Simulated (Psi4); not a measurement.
# CAM-B3LYP/cc-pVDZ run of C3H5Cl (SMILES C/C=C/Cl)

What is the energy change on altering one bond length of C3H5Cl at CAM-B3LYP/cc-pVDZ? 

The calculation is run with Psi4 1.11.

4 further runs of the same task are left out: 3 that didn't finish, 1 set aside as unsound or not needed.

**What was measured.**

NIST CCCBDB quotes, for the gas: dipole moment 1.97 D.

The results are compared with them further down.

## 1. The structure to begin with

C3H5Cl has 9 atoms, charge 0, and is taken as a singlet. As SMILES, `C/C=C/Cl`. Geometry: relaxed at PBE0-D4/def2-TZVP.

Bond lengths: C1–C2 1.489 Å, C2–C3 1.323 Å, C3–Cl4 1.723 Å, C1–H5 1.094 Å, C1–H6 1.091 Å, C1–H7 1.094 Å, C2–H8 1.086 Å, C3–H9 1.083 Å. Some angles: C1–C2–C3 123.3°, C2–C3–Cl4 123.4°, C1–C2–H8 117.8°, C3–C2–H8 118.8°, C2–C1–H5 110.9°, C2–C1–H6 111.7°, C2–C1–H7 110.9°, C2–C3–H9 123.5°, Cl4–C3–H9 113.2°, H5–C1–H6 108.2°.

## 2. Energy and gradient at CAM-B3LYP/cc-pVDZ

The input, c3h5cl.dat:

```
memory 2200 mb

molecule {
  0 1
  C
  C 1 1.48922
  C 2 1.322655 1 123.34001
  Cl 3 1.7232 2 123.37609 1 -179.98205
  H 1 1.094235 2 110.86547 3 -120.75812
  H 1 1.091387 5 108.20675 2 -122.79293
  H 1 1.094238 6 108.2074 5 115.40913
  H 2 1.086352 3 118.84723 4 0.00673
  H 3 1.083335 2 123.468 8 179.99872
  symmetry c1
}

set {
  basis                cc-pVDZ
  reference            rks
  puream               true
  e_convergence        1e-09
  d_convergence        1e-08
  scf_type             pk
  dft_radial_points    99
  dft_spherical_points 590
}

result, w = gradient("cam-b3lyp", return_wfn=True)
oeprop(w, "WIBERG_LOWDIN_INDICES", "DIPOLE", "LOWDIN_CHARGES")
print_variables()
```

The run is started by

```bash
$ psi4 -n 1 c3h5cl.dat c3h5cl.out
```

c3h5cl.out:

```text
[...]
  Running in c1 symmetry.
[...]
  Nuclear repulsion =  142.331554977188631
[...]
  Multiplicity = 1
[...]
  Nalpha       = 20
  Nbeta        = 20
[...]
    Number of basis functions: 85
[...]
   @RKS iter   1:  -577.25996168331005   -2.56592e-01   6.83498e-03 DIIS/ADIIS
[...]
   @RKS iter  12:  -577.45143886404060   -6.82121e-13   2.56381e-09 DIIS
[...]
    Orbital Energies [Eh]
    ---------------------
    Doubly Occupied:
       1A   -101.609333     2A    -10.309911     3A    -10.274593
       4A    -10.268110     5A     -9.528460     6A     -7.292014
       7A     -7.282408     8A     -7.281985     9A     -0.955204
      10A     -0.867210    11A     -0.757467    12A     -0.643386
      13A     -0.538862    14A     -0.522789    15A     -0.492671
      16A     -0.450927    17A     -0.432814    18A     -0.422219
      19A     -0.368517    20A     -0.304599
[...]
  @RKS Final Energy:  -577.45143886404060
   => Energetics <=
    Nuclear Repulsion Energy =            142.3315549771886310
    One-Electron Energy =               -1074.5303934227431455
    Two-Electron Energy =                 389.3984081162181496
    DFT Exchange-Correlation Energy =     -34.6510085347042178
    Empirical Dispersion Energy =           0.0000000000000000
    VV10 Nonlocal Energy =                  0.0000000000000000
    Total Energy =                       -577.4514388640407105
[...]
  -Total Gradient:
     Atom            X                  Y                   Z
    ------   -----------------  -----------------  -----------------
       1       -0.000012014271    -0.000447234959    -0.000976703626
       2        0.000013113594    -0.000406967144     0.001844219379
       3        0.000004278962     0.000374595834     0.003452851182
       4       -0.000004509003    -0.000028773708    -0.010581992437
       5       -0.004157419087    -0.002493643119     0.002044623988
       6        0.000000128923     0.005049376368     0.002220363481
       7        0.004156622238    -0.002490997021     0.002038541045
       8       -0.000000137871    -0.004787943478    -0.002623231203
       9       -0.000000083333     0.005231036045     0.002586718767
[...]
 Multipole Moments:
 ------------------------------------------------------------------------------------
     Multipole            Electronic (a.u.)      Nuclear  (a.u.)        Total (a.u.)
 ------------------------------------------------------------------------------------
 L = 1.  Multiply by 2.5417464519 to convert [e a0] to [Debye]
 Dipole X            :         -0.0011226            0.0011862            0.0000636
 Dipole Y            :         -2.4782819            2.6063708            0.1280889
 Dipole Z            :          9.6011830          -10.3389502           -0.7377672
 Magnitude           :                                                    0.7488038
[...]
```

It took 72 s on 1 thread of Intel Xeon Platinum 8259CL at 2.50GHz (Skylake/Cascade Lake), shared host; peak memory 1.6 GiB.

## 3. The distorted shape: a single-point energy at CAM-B3LYP/cc-pVDZ

The input, c3h5cl.json:

```json
{
  "schema_name": "qcschema_input",
  "schema_version": 1,
  "molecule": {
    "schema_name": "qcschema_molecule",
    "schema_version": 2,
    "symbols": ["C", "C", "C", "Cl", "H", "H", "H", "H", "H"],
    "geometry": [1.12539049, 3.35834946, -3.48606093, 0.94686806, 0.56835781, -3.16373034, -0.51343859, -1.84102788, 1.55838155, -0.71975889, -5.06913364, 1.93354887, -0.14735895, 4.010116, -4.97975715, 0.6444174, 4.3585626, -1.74772077, 3.03735869, 3.91453365, -4.04362462, 1.38787345, -0.61317455, -4.78358468, -0.98224185, -0.80139505, 3.25851145],
    "molecular_charge": 0,
    "molecular_multiplicity": 1,
    "fix_symmetry": "c1",
    "fix_com": true,
    "fix_orientation": true
  },
  "driver": "energy",
  "model": {
    "method": "cam-b3lyp",
    "basis": "cc-pVDZ"
  },
  "keywords": {
    "puream": true,
    "e_convergence": 1e-09,
    "d_convergence": 1e-08,
    "scf_type": "pk",
    "dft_radial_points": 99,
    "dft_spherical_points": 590
  }
}
```

The run is started by

```bash
$ psi4 --qcschema c3h5cl.json -n 1 --memory 2200MB
```

stdout:

```text
[...]
  Running in c1 symmetry.
[...]
  Nuclear repulsion =  116.206599093041717
[...]
  Multiplicity = 1
[...]
  Nalpha       = 20
  Nbeta        = 20
[...]
    Number of basis functions: 85
[...]
   @RKS iter   1:  -576.39514774272322   -2.03471e-01   1.11052e-02 ADIIS/DIIS
[...]
   @RKS iter  21:  -577.07628511661483   -5.91172e-12   9.83174e-09 DIIS
[...]
    Orbital Energies [Eh]
    ---------------------
    Doubly Occupied:
       1A   -101.653028     2A    -10.369964     3A    -10.304173
       4A    -10.273429     5A     -9.570692     6A     -7.333192
       7A     -7.326950     8A     -7.323375     9A     -0.970490
      10A     -0.828723    11A     -0.708695    12A     -0.644072
      13A     -0.520383    14A     -0.494203    15A     -0.478033
      16A     -0.446748    17A     -0.438998    18A     -0.432372
      19A     -0.304747    20A     -0.201256
[...]
  @RKS Final Energy:  -577.07628511661483
   => Energetics <=
    Nuclear Repulsion Energy =            116.2065990930417172
    One-Electron Energy =               -1021.6451964990111492
    Two-Electron Energy =                 362.7735237202232952
    DFT Exchange-Correlation Energy =     -34.4112114308686401
    Empirical Dispersion Energy =           0.0000000000000000
    VV10 Nonlocal Energy =                  0.0000000000000000
    Total Energy =                       -577.0762851166148266
[...]
 Multipole Moments:
 ------------------------------------------------------------------------------------
     Multipole            Electronic (a.u.)      Nuclear  (a.u.)        Total (a.u.)
 ------------------------------------------------------------------------------------
 L = 1.  Multiply by 2.5417464519 to convert [e a0] to [Debye]
 Dipole X            :         -1.1344924            1.0570674           -0.0774251
 Dipole Y            :         63.0877650          -62.7925529            0.2952121
 Dipole Z            :         10.2679593           -9.9743033            0.2936560
 Magnitude           :                                                    0.4235312
[...]
```

The result, in JSON:

```text
{
 "driver": "energy",
 "model": {
  "method": "cam-b3lyp",
  "basis": "cc-pVDZ"
 },
 "success": true,
 "return_result": -577.0762851166148,
 "properties": {
  "calcinfo_nbasis": 85,
  "calcinfo_nmo": 85,
  "calcinfo_nalpha": 20,
  "calcinfo_nbeta": 20,
  "calcinfo_natom": 9,
  "nuclear_repulsion_energy": 116.20659909304172,
  "return_energy": -577.0762851166148,
  "scf_one_electron_energy": -1021.6451964990111,
  "scf_two_electron_energy": 362.7735237202233,
  "scf_xc_energy": -34.41121143086864,
  "scf_dipole_moment": [-0.07742507416952416, 0.295212098170218, 0.29365596333140154],
  "scf_total_energy": -577.0762851166148,
  "scf_iterations": 21
 }
}
```

Wall time 41 s (1 thread of Intel Xeon Platinum 8259CL at 2.50GHz (Skylake/Cascade Lake), shared host); peak memory 1.4 GiB.

## 4. Summary of results

At CAM-B3LYP/cc-pVDZ:

| quantity | value |
| --- | --- |
| first shape: total energy | -577.45144 Eh |
| first shape: dipole moment | 1.90 D |
| first shape: HOMO energy | -8.29 eV |
| first shape: LUMO energy | 1.58 eV |
| first shape: HOMO–LUMO gap | 9.87 eV |
| first shape: largest force on an atom | 0.544 eV/Å |
| distorted shape: total energy | -577.07629 Eh |
| distorted shape: dipole moment | 1.08 D |
| distorted shape: HOMO energy | -5.48 eV |
| distorted shape: LUMO energy | -2.17 eV |
| distorted shape: HOMO–LUMO gap | 3.31 eV |
| energy change with the C2–C3 bond stretched from 1.323 to 2.910 Å | 10.208 eV |

What this shows: One bond (distorted shape) is far stretched, which a spin-restricted single reference describes badly; a broken-symmetry solution may lie lower. With the C2–C3 bond stretched from 1.323 to 2.910 Å the energy rises by 10.21 eV (235 kcal/mol). The first shape isn't relaxed at this level, so the change isn't measured from a minimum. A restricted reference can't describe the breaking bond well at this length. The largest force (first shape) is 0.54 eV/Å: the shape isn't a stationary point for this species at this level. The measured dipole moment is 1.97 D (NIST CCCBDB); the computed value is 0.07 D (3 %) too low.
